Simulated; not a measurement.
## Zinc-blende InSb: properties by level of theory

Reference values: lattice constant a 6.468 Å (measured, static lattice: zero-point anharmonic expansion removed; as tabulated in Mejia-Rodriguez and Trickey (2018), arXiv:1807.09216); formation enthalpy -0.16 eV/atom (measured, 298 K, not corrected to a static lattice; as tabulated in Zhang et al. (2018), doi:10.1038/s41524-018-0065-z).

| level (code) | lattice parameter a (Å) | enthalpy of formation (eV/atom) |
|---|---|---|
| LDA | 6.450 | -0.087 |
| PBE | 6.635 | -0.126 |
| rVV10 | 6.655 | -0.084 |
| r²SCAN-D4 | 6.532 | -0.225 |

Differences from the reference values (errors of the level alone only where the reference is corrected to a static lattice):

```tsv
level	lattice constant a (%)	formation enthalpy (eV/atom)
LDA	-0.28	+0.073
PBE	+2.58	+0.034
rVV10	+2.89	+0.076
r²SCAN-D4	+0.99	-0.065
```

Nearest: lattice constant a, LDA; formation enthalpy, PBE.

Caveats: the gap of the solid is closed in this run under LDA and PBE; r²SCAN-D4 leaves a small gap of 0.09 eV on its k-mesh. The program's density-functional and Hartree–Fock values are scalar-relativistic unless marked +SOC, with PAW data made under PBE.

Differences are worked out from the printed values.

The program is an electronic-structure code.
